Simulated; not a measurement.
# AlP₂H (triplet): trial inputs and their diagnosis at a displaced geometry (v1)

2 inputs are run for AlP₂H (triplet) as typed; the log has to tell whether the result can be used and what must change.

Program: an electronic-structure code, Gaussian basis. Level of theory: the settings change from run to run. These are calculated values, not measurements.

23 further runs of the same task are left out: 1 for a known fault of the program, 9 that didn't finish, 13 set aside as unsound or not needed.

## 1. The system

The geometry is a PBE0/def2-TZVP stationary point (not a proven minimum) with its atoms shifted at random (size 0.040 Å).

4 atoms, charge 0, spin multiplicity 3.

Atoms are counted from 1 here; the program's logs count them from 0.

Bond lengths: P1–Al2 2.253 Å, Al2–P3 2.234 Å, P3–H4 1.383 Å. Angles: P1–Al2–P3 177.6°, Al2–P3–H4 82.1°.

## 2. Attempt 1

The input, in.yaml:

```yaml
crystal:
  periodic: [false, false, false]
  atoms:
    - {symbol: P, position_ang: [0.001489, -0.066683, 0.503156]}
    - {symbol: Al, position_ang: [0.001489, -0.366683, 0.503156]}
    - {symbol: P, position_ang: [0.049476, -0.345961, -1.729789]}
    - {symbol: H, position_ang: [-0.053309, 1.018735, -1.528667]}
basis:
  gaussian: {orbitals: 6-31G}
magnetization: {spin_polarized: true, initial_magnetization: 2}
correlation: {method: ccsd_t, electrons: valence}
scf: {lower_state_search: off}
```

Command:

```
dft run in.yaml --threads 1 --pin off --events-out ev --progress --plain --max-ram 2393MiB
```

What it wrote:

```text
Functional definition: HF
  name "HF"
  cite "Fock, Z. Phys. 61, 126 (1930) doi:10.1007/BF01340294"
  parent pbe
  exchange = exact_x
  correlation = 0
these checks for a lower state are left out or cut short: stability, starts, cluster_reference, orbital_swaps, neighbouring_geometries, increment
470 factors; integrals over basis functions are off by at most 2.3e-4 eV
mean field evaluation 1: about -23012.0916 eV, gradient 5.9e1 eV
mean field evaluation 2: about -23013.1785 eV, gradient 6.0e1 eV
mean field evaluation 4: about -23023.1144 eV, gradient 1.8e0 eV
mean field evaluation 8: about -23023.1748 eV, gradient 8.2e-3 eV
a density is far from that of the atoms, so the factors are made again for it
515 factors; integrals over basis functions are off by at most 3.6e-5 eV
mean field evaluation 16: about -23023.1758 eV, gradient 4.1e-1 eV
mean field evaluation 32: about -23023.1761 eV, gradient 2.3e-6 eV
mean field -23023.17608648 eV, -846.0861155087 hartree, gradient 2.5e-6 eV, S^2 2.008128; 1 other end points of the search recorded, 0 dependent functions left out
15 core orbitals not correlated: weight in the atoms' cores, before any rotation towards them, 0.171 or more for the frozen orbitals, at most 0.037 for the correlated occupied ones
reference -23023.17608648 eV, -846.0861155087 hartree; 8, 6 occupied and 18, 20 virtual orbitals, 515 factors
second order -1.59967847 eV of doubles, -0.00000000 eV of singles
cycle   1  -1.89122809 eV  change   -2.9e-1 eV  update   5.5e-2
cycle   2  -2.02548660 eV  change   -1.3e-1 eV  update   2.5e-2
cycle   3  -2.04132475 eV  change   -1.6e-2 eV  update   1.1e-2
cycle   4  -2.03871396 eV  change    2.6e-3 eV  update   4.8e-3
cycle   5  -2.03902794 eV  change   -3.1e-4 eV  update   2.1e-3
cycle   6  -2.03940403 eV  change   -3.8e-4 eV  update   9.9e-4
cycle   7  -2.03950477 eV  change   -1.0e-4 eV  update   5.3e-4
cycle   8  -2.03970039 eV  change   -2.0e-4 eV  update   2.2e-4
cycle   9  -2.03968737 eV  change    1.3e-5 eV  update   7.5e-5
cycle  10  -2.03968193 eV  change    5.4e-6 eV  update   3.1e-5
cycle  11  -2.03968437 eV  change   -2.4e-6 eV  update   1.3e-5
perturbative correction -0.03793042 eV, -0.0013939173 hartree
Total energy: -23025.25370127 eV, -846.1624664440 hartree
Checks for a lower state left out: stability, starts, cluster_reference, orbital_swaps, neighbouring_geometries, increment
```

It took 1.2 s on 1 thread of Arm Neoverse V1, shared host.

Diagnosis: The run converged, which proves nothing about the input. One atom lies on top of another. The shortest distance is 0.30 Å, against 1.38 Å in the geometry of step 1. Its energy belongs to another geometry. Cure: restore its position.

## 3. Attempt 2

The input, in.yaml:

```yaml
crystal:
  periodic: [false, false, false]
  atoms:
    - {symbol: P, position_ang: [0.001240, -0.161983, 1.458105]}
    - {symbol: Al, position_ang: [0.000788, -0.194049, 0.266270]}
    - {symbol: P, position_ang: [0.026183, -0.183083, -0.915404]}
    - {symbol: H, position_ang: [-0.028211, 0.539115, -0.808971]}
basis:
  gaussian: {orbitals: cc-pVDZ}
magnetization: {spin_polarized: false, initial_magnetization: 2}
correlation: {method: ccsd, electrons: outside_noble_gas}
```

Launched as before.

What it wrote:

```text
Functional definition: HF
  name "HF"
  cite "Fock, Z. Phys. 61, 126 (1930) doi:10.1007/BF01340294"
  parent pbe
  exchange = exact_x
  correlation = 0
614 factors; integrals over basis functions are off by at most 4.0e-4 eV
mean field evaluation 1: about -25050.5459 eV, gradient 1.5e1 eV
mean field evaluation 2: about -25050.5651 eV, gradient 1.5e1 eV
mean field evaluation 4: about -25051.5844 eV, gradient 2.5e0 eV
mean field evaluation 8: about -25051.6450 eV, gradient 2.3e-1 eV
mean field evaluation 16: about -25052.1009 eV, gradient 9.0e0 eV
mean field evaluation 32: about -25051.6474 eV, gradient 2.0e-1 eV
mean field evaluation 64: about -25052.8864 eV, gradient 5.7e-1 eV
mean field evaluation 96: about -25051.0541 eV, gradient 1.0e1 eV
mean field evaluation 128: about -25050.7585 eV, gradient 5.1e-2 eV
mean field evaluation 160: about -25044.8634 eV, gradient 6.5e0 eV
mean field evaluation 192: about -25052.8934 eV, gradient 1.1e-1 eV
mean field -25052.89352184 eV, -920.6768554665 hartree, gradient 1.8e-6 eV, S^2 2.000000; 10 other end points of the search recorded, 0 dependent functions left out
mean field evaluation 224: about -25052.1282 eV, gradient 2.1e0 eV
determinant -25052.89352184 eV, -920.6768554665 hartree, with singles and doubles -25060.03085479 eV, -920.9391476144 hartree
determinant -25051.64181588 eV, -920.6308561208 hartree, with singles and doubles -25059.68112481 eV, -920.9262952750 hartree
determinant -25050.75855088 eV, -920.5983967308 hartree, with singles and doubles -25058.66836287 eV, -920.8890769600 hartree
determinant -25052.89352184 eV, -920.6768554665 hartree, with singles and doubles -25060.03165351 eV, -920.9391769669 hartree
determinant -25051.64181588 eV, -920.6308561208 hartree, with singles and doubles -25059.68158579 eV, -920.9263122157 hartree
15 core orbitals not correlated: weight in the atoms' cores, before any rotation towards them, 0.999 or more for the frozen orbitals, at most 0.001 for the correlated occupied ones
reference -25052.89352184 eV, -920.6768554665 hartree; 8, 6 occupied and 36, 38 virtual orbitals, 614 factors
second order -6.07183084 eV of doubles, -0.06121606 eV of singles
cycle   1  -7.13813332 eV  change   -1.7e-6 eV  update   4.0e-6
Total energy: -25060.03165516 eV, -920.9391770275 hartree
```

Wall time 9.5 s (1 thread of Arm Neoverse V1, shared host).

What is wrong: The run converged, which proves nothing about the input. The coordinates are scaled by the bohr-ångström factor. The shortest distance is 0.73 Å, against 1.38 Å in the geometry of step 1. Its energy belongs to another geometry. To mend it, restore the coordinates in ångström.

## 4. Summary

```
attempt                 level      ended                                                   cause   time
      1  CCSD(T) on UHF/6-31G  converged                         one atom lies on top of another  1.2 s
      2  CCSD on ROHF/cc-pVDZ  converged  the coordinates are scaled by the bohr-ångström factor  9.5 s
```

2 converged. The input that converges on a wrong geometry or spin is the dangerous one: no error points at it, so geometry and ⟨S²⟩ have to be checked.
